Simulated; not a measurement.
# C₃H₃FO: a spread of methods and bases, part 2 of 2

Gaussian basis; the settings change from run to run. Earlier steps stand in the parts before.

### Step 6. PBE0/cc-pVDZ

This run has D3(BJ) dispersion, high accuracy.

in.yaml

```yaml
crystal:
  periodic: [false, false, false]
  atoms:
    - {symbol: F, position_ang: [-0.132133, -0.943190, 1.850796]}
    - {symbol: C, position_ang: [0.001381, -0.246550, 0.740876]}
    - {symbol: C, position_ang: [0.392240, 0.973948, 0.395647]}
    - {symbol: O, position_ang: [0.197621, 0.801784, -0.976189]}
    - {symbol: C, position_ang: [-0.248018, -0.558524, -0.698957]}
    - {symbol: H, position_ang: [0.755339, 1.899272, 0.815381]}
    - {symbol: H, position_ang: [0.410838, -1.286760, -1.174794]}
    - {symbol: H, position_ang: [-1.285169, -0.697180, -1.008659]}
basis:
  gaussian: {orbitals: cc-pVDZ}
hamiltonian: {xc: {name: PBE0}, dispersion: d3bj}
accuracy: high
output: {forces: true}
```

The run is started by

```console
> dft run in.yaml --threads 2 --pin off --events-out ev --progress --plain --max-ram 4352MiB
```

Standard output:

```text
Functional definition: PBE0
  name "PBE0"
  cite "Adamo & Barone, J. Chem. Phys. 110, 6158 (1999) doi:10.1063/1.478522"
  cite "Perdew, Burke & Ernzerhof, Phys. Rev. Lett. 77, 3865 (1996) doi:10.1103/PhysRevLett.77.3865"
  parent pbe
  parameter a = 0.25
  parameter kappa = 0.804
  parameter beta = 0.06672455060314922
  exchange = (1 - a)*pbe_x(kappa = kappa, mu = beta*pi^2/3) + a*exact_x
  correlation = pbe_c(beta = beta)
1962 factors; integrals over basis functions are off by at most 3.3e-9 eV
mean field evaluation 1: about -7910.2252 eV, gradient 3.4e1 eV
mean field evaluation 2: about -7909.6923 eV, gradient 3.9e1 eV
mean field evaluation 4: about -7912.8482 eV, gradient 2.1e0 eV
mean field evaluation 8: about -7913.1235 eV, gradient 4.1e-1 eV
mean field evaluation 16: about -7913.1238 eV, gradient 7.4e-5 eV
mean field -7913.12381862 eV, -290.8019366264 hartree, gradient 8.9e-8 eV, S^2 0.000000; 0 other end points of the search recorded, 0 dependent functions left out
the calculation of the forces begins
reference -7913.12382042 eV, -290.8019366926 hartree; 19, 19 occupied and 66, 66 virtual orbitals, 1962 factors
Total energy: -7913.22885160 eV, -290.8057965173 hartree
Atom 0 at    -0.132133    -0.943190     1.850796 Å, force    -0.034985    -0.175493     0.262206 eV/Å
Atom 1 at     0.001381    -0.246550     0.740876 Å, force    -0.106378    -0.332373     0.075658 eV/Å
Atom 2 at     0.392240     0.973948     0.395647 Å, force     0.041904     0.177205    -0.182532 eV/Å
Atom 3 at     0.197621     0.801784    -0.976189 Å, force     0.007403     0.062098    -0.169855 eV/Å
Atom 4 at    -0.248018    -0.558524    -0.698957 Å, force     0.089962     0.231280     0.123642 eV/Å
Atom 5 at     0.755339     1.899272     0.815381 Å, force     0.110029     0.285421     0.111133 eV/Å
Atom 6 at     0.410838    -1.286760    -1.174794 Å, force     0.168614    -0.201119    -0.131574 eV/Å
Atom 7 at    -1.285169    -0.697180    -1.008659 Å, force    -0.276548    -0.047020    -0.088677 eV/Å
Dipole moment:    -0.031699    -0.085309    -0.022512 e Å
```

It took 3.8 s on 2 threads of Arm Neoverse V2, shared host; peak memory 0.27 GiB.

Largest force 0.357 eV/Å, dipole 0.45 D.

### Step 7. CAM-B3LYP/x2c-TZVPPall

This run has unrestricted orbitals.

Changes to in.yaml since step 6:

```diff
@@ -12,5 +12,4 @@
 basis:
-  gaussian: {orbitals: cc-pVDZ}
-hamiltonian: {xc: {name: PBE0}, dispersion: d3bj}
-accuracy: high
-output: {forces: true}
+  gaussian: {orbitals: x2c-TZVPPall}
+magnetization: {spin_polarized: true, initial_magnetization: 0}
+hamiltonian: {xc: {name: CAM-B3LYP}}
```

Same command.

Standard output:

```text
Functional definition: CAM-B3LYP
  name "CAM-B3LYP"
  cite "Yanai, Tew & Handy, Chem. Phys. Lett. 393, 51 (2004) doi:10.1016/j.cplett.2004.06.011"
  cite "Iikura, Tsuneda, Yanai & Hirao, J. Chem. Phys. 115, 3540 (2001) doi:10.1063/1.1383587"
  cite "Becke, Phys. Rev. A 38, 3098 (1988) doi:10.1103/PhysRevA.38.3098"
  cite "Lee, Yang & Parr, Phys. Rev. B 37, 785 (1988) doi:10.1103/PhysRevB.37.785"
  cite "Vosko, Wilk & Nusair, Can. J. Phys. 58, 1200 (1980) doi:10.1139/p80-159"
  parameter alpha = 0.19
  parameter beta = 0.46
  parameter omega = 0.33/bohr
  parameter ac = 0.81
  # Exact exchange under (alpha + beta erf(omega r))/r, Becke's under what is left of 1/r.
  exchange = (1 - alpha - beta)*b88_x + beta*b88_x_sr(omega) + alpha*exact_x + beta*exact_x_lr(omega)
  correlation = (1 - ac)*vwn5_c + ac*lyp_c
1024 factors; their error is unknown
237 factors; integrals over basis functions are off by at most 1.2e-5 eV
mean field evaluation 1: about -7923.1223 eV, gradient 3.0e1 eV
mean field evaluation 2: about -7923.2556 eV, gradient 3.0e1 eV
mean field evaluation 4: about -7926.4885 eV, gradient 1.6e0 eV
mean field evaluation 8: about -7926.4975 eV, gradient 1.3e-1 eV
mean field evaluation 16: about -7926.4957 eV, gradient 6.0e-4 eV
mean field -7926.49573155 eV, -291.2933453626 hartree, gradient 2.7e-5 eV, S^2 0.000000; 0 other end points of the search recorded, 0 dependent functions left out
reference -7926.49583809 eV, -291.2933492778 hartree; 19, 19 occupied and 178, 178 virtual orbitals, 1024 factors
Total energy: -7926.49583809 eV, -291.2933492778 hartree
Relativity: scalar
```

It took 4.6 s on 2 threads of Arm Neoverse V2, shared host; peak memory 0.53 GiB.

⟨S²⟩ 0.000.

### Step 8. revPBE0/aug-cc-pVTZ

Options: atoms shaken by 0.08 Å, a point charge of -1.00 e beside it.

in.yaml

```yaml
crystal:
  periodic: [false, false, false]
  atoms:
    - {symbol: F, position_ang: [-0.174131, -0.910497, 1.907720]}
    - {symbol: C, position_ang: [0.092271, -0.383106, 0.754345]}
    - {symbol: C, position_ang: [0.288843, 1.065659, 0.379461]}
    - {symbol: O, position_ang: [0.135749, 0.780255, -1.063998]}
    - {symbol: C, position_ang: [-0.243767, -0.472768, -0.614167]}
    - {symbol: H, position_ang: [0.861313, 1.914373, 0.900402]}
    - {symbol: H, position_ang: [0.321040, -1.248077, -1.266212]}
    - {symbol: H, position_ang: [-1.225217, -0.715144, -0.893487]}
basis:
  gaussian: {orbitals: aug-cc-pVTZ, point_charges: [{charge: -1.00, position_ang: [4.683, -0.751, 0.643]}]}
hamiltonian: {xc: {name: revPBE0}}
```

The command is unchanged.

Standard output:

```text
Functional definition: revPBE0
  name "revPBE0"
  cite "Zhang & Yang, Phys. Rev. Lett. 80, 890 (1998) doi:10.1103/PhysRevLett.80.890"
  cite "Adamo & Barone, J. Chem. Phys. 110, 6158 (1999) doi:10.1063/1.478522"
  cite "Perdew, Burke & Ernzerhof, Phys. Rev. Lett. 77, 3865 (1996) doi:10.1103/PhysRevLett.77.3865"
  parameter a = 0.25
  parameter kappa = 1.245
  parameter beta = 0.06672455060314922
  exchange = (1 - a)*pbe_x(kappa = kappa, mu = beta*pi^2/3) + a*exact_x
  correlation = pbe_c(beta = beta)
1213 factors; their error is unknown
mean field evaluation 1: about -7913.9481 eV, gradient 4.7e1 eV
mean field evaluation 2: about -7910.5770 eV, gradient 6.2e1 eV
mean field evaluation 4: about -7918.6919 eV, gradient 4.8e0 eV
mean field evaluation 8: about -7918.7444 eV, gradient 2.2e-1 eV
mean field evaluation 16: about -7918.7287 eV, gradient 1.7e-4 eV
mean field -7918.72869391 eV, -291.0079119943 hartree, gradient 3.4e-5 eV, S^2 0.000000; 0 other end points of the search recorded, 0 dependent functions left out
reference -7918.72875140 eV, -291.0079141066 hartree; 19, 19 occupied and 280, 280 virtual orbitals, 1213 factors
Total energy: -7918.72875140 eV, -291.0079141066 hartree
```

Run time: 4.1 s. Hardware: 2 threads of Arm Neoverse V2, shared host; peak memory 0.58 GiB.

### Step 9. r2SCAN50/def2-SVPD

Options: charge +1, multiplicity 2.

in.yaml

```yaml
crystal:
  periodic: [false, false, false]
  atoms:
    - {symbol: F, position_ang: [-0.132133, -0.943190, 1.850796]}
    - {symbol: C, position_ang: [0.001381, -0.246550, 0.740876]}
    - {symbol: C, position_ang: [0.392240, 0.973948, 0.395647]}
    - {symbol: O, position_ang: [0.197621, 0.801784, -0.976189]}
    - {symbol: C, position_ang: [-0.248018, -0.558524, -0.698957]}
    - {symbol: H, position_ang: [0.755339, 1.899272, 0.815381]}
    - {symbol: H, position_ang: [0.410838, -1.286760, -1.174794]}
    - {symbol: H, position_ang: [-1.285169, -0.697180, -1.008659]}
basis:
  gaussian: {orbitals: def2-SVPD}
total_charge: 1
magnetization: {spin_polarized: true, initial_magnetization: 1}
hamiltonian: {xc: {name: r2SCAN50}}
```

The command is unchanged.

Standard output:

```text
Functional definition: r2SCAN50
  name "r2SCAN50"
  cite "Bursch, Neugebauer, Ehlert & Grimme, J. Chem. Phys. 156, 134105 (2022) doi:10.1063/5.0086040"
  cite "Furness, Kaplan, Ning, Perdew & Sun, J. Phys. Chem. Lett. 11, 8208 (2020) doi:10.1021/acs.jpclett.0c02405"
  cite "Furness, Kaplan, Ning, Perdew & Sun, J. Phys. Chem. Lett. 11, 9248 (2020) doi:10.1021/acs.jpclett.0c03077"
  parent r2scan
  parameter a = 0.5
  parameter k0 = 0.174
  parameter k1 = 0.065
  parameter a1 = 4.9479
  exchange = (1 - a)*r2scan_x(k0 = k0, k1 = k1, a1 = a1) + a*exact_x
  correlation = r2scan_c
1178 factors; their error is unknown
mean field evaluation 1: about -7895.9339 eV, gradient 3.4e1 eV
mean field evaluation 2: about -7895.0617 eV, gradient 3.8e1 eV
mean field evaluation 4: about -7900.0279 eV, gradient 1.9e0 eV
mean field evaluation 8: about -7900.0590 eV, gradient 2.0e-1 eV
mean field evaluation 16: about -7900.1133 eV, gradient 1.7e-3 eV
mean field -7900.11330402 eV, -290.3238090335 hartree, gradient 3.4e-5 eV, S^2 0.764213; 0 other end points of the search recorded, 0 dependent functions left out
reference -7900.11331553 eV, -290.3238094564 hartree; 19, 18 occupied and 111, 112 virtual orbitals, 1178 factors
Total energy: -7900.11331553 eV, -290.3238094564 hartree
```

Run time: 6 s. Hardware: 2 threads of Arm Neoverse V2, shared host; peak memory 0.38 GiB.

⟨S²⟩ 0.764.

### Step 10. HSE06/ANO-RCC-VTZP

Options: unrestricted orbitals, D3(BJ) with three-body dispersion, the search for lower states set to off.

Changes to in.yaml since step 9:

```diff
@@ -12,5 +12,5 @@
 basis:
-  gaussian: {orbitals: def2-SVPD}
-total_charge: 1
-magnetization: {spin_polarized: true, initial_magnetization: 1}
-hamiltonian: {xc: {name: r2SCAN50}}
+  gaussian: {orbitals: ANO-RCC-VTZP}
+magnetization: {spin_polarized: true, initial_magnetization: 0}
+hamiltonian: {xc: {name: HSE06}, dispersion: d3bjatm}
+scf: {lower_state_search: off}
```

Same command.

Standard output:

```text
Functional definition: HSE06
  name "HSE06"
  cite "Heyd, Scuseria & Ernzerhof, J. Chem. Phys. 118, 8207 (2003) doi:10.1063/1.1564060"
  cite "Krukau, Vydrov, Izmaylov & Scuseria, J. Chem. Phys. 125, 224106 (2006) doi:10.1063/1.2404663"
  cite "Heyd & Scuseria, J. Chem. Phys. 120, 7274 (2004) doi:10.1063/1.1668634"
  cite "Ernzerhof & Perdew, J. Chem. Phys. 109, 3313 (1998) doi:10.1063/1.476928"
  cite "Perdew, Burke & Ernzerhof, Phys. Rev. Lett. 77, 3865 (1996) doi:10.1103/PhysRevLett.77.3865"
  parent pbe
  parameter a = 0.25
  parameter omega = 0.11/bohr
  # The whole range is PBE's own exchange, as in plane waves. The composition of these papers is wPBEh.
  exchange = pbe_x - a*pbe_x_sr(omega) + a*exact_x_sr(omega)
  correlation = pbe_c
these checks for a lower state are left out or cut short: stability, starts, cluster_reference, orbital_swaps, neighbouring_geometries, increment
1263 factors; their error is unknown
94 factors; integrals over basis functions are off by at most 7.0e-7 eV
mean field evaluation 1: about -7916.4456 eV, gradient 3.3e1 eV
mean field evaluation 2: about -7913.6308 eV, gradient 4.2e1 eV
mean field evaluation 4: about -7920.8551 eV, gradient 2.6e0 eV
mean field evaluation 8: about -7920.8816 eV, gradient 2.3e-1 eV
mean field evaluation 16: about -7920.8817 eV, gradient 7.2e-5 eV
mean field -7920.88174691 eV, -291.0870352326 hartree, gradient 8.4e-6 eV, S^2 0.000000; 0 other end points of the search recorded, 0 dependent functions left out
reference -7920.88181222 eV, -291.0870376325 hartree; 19, 19 occupied and 173, 173 virtual orbitals, 1263 factors
Total energy: -7920.95586020 eV, -291.0897588456 hartree
Relativity: scalar
Checks for a lower state left out: stability, starts, cluster_reference, orbital_swaps, neighbouring_geometries, increment
```

It took 6 s on 2 threads of Arm Neoverse V2, shared host; peak memory 0.59 GiB.

⟨S²⟩ 0.000.

### Step 11. The runs in one table

```tsv
level	charge	multiplicity	geometry	functions	energy (eV)	time
LC-wPBE/6-31G*	0	1	relaxed	81	-7916.086	1.2 s
HSE06/ANO-RCC-VTZP	0	3	relaxed, point charge	192	-7917.240	45 s
revPBE0/6-31G*	0	3	relaxed	81	-7913.611	1.9 s
PBE0/6-31G*	0	1	shaken	81	-7904.779	1.8 s
PBE0/cc-pVDZ	0	1	relaxed	85	-7913.229	3.8 s
CAM-B3LYP/x2c-TZVPPall	0	1	relaxed	197	-7926.496	4.6 s
revPBE0/aug-cc-pVTZ	0	1	shaken, point charge	299	-7918.729	4.1 s
r2SCAN50/def2-SVPD	1	2	relaxed	130	-7900.113	6 s
HSE06/ANO-RCC-VTZP	0	1	relaxed	192	-7920.956	6 s
```

### Step 12. Results

This closing draws on all 2 parts.

```
                                         quantity                     value
                                             runs                         9
                                         quickest     LC-wPBE/6-31G*, 1.2 s
                                          slowest  HSE06/ANO-RCC-VTZP, 45 s
spread of total energies, same state and geometry                   13.3 eV
                  dipole, same state and geometry            0.45 to 0.52 D
```

**Reading.** Run time spans a factor of 38, from LC-wPBE/6-31G* to HSE06/ANO-RCC-VTZP. The jobs differ in tasks and options as well as level. The totals spread over 13 eV; they can't be compared across methods or bases. At the PBE0-D4/def2-TZVP geometry and in the same state, runs without warnings or point charges leave forces up to 0.36 eV/Å (PBE0/cc-pVDZ).
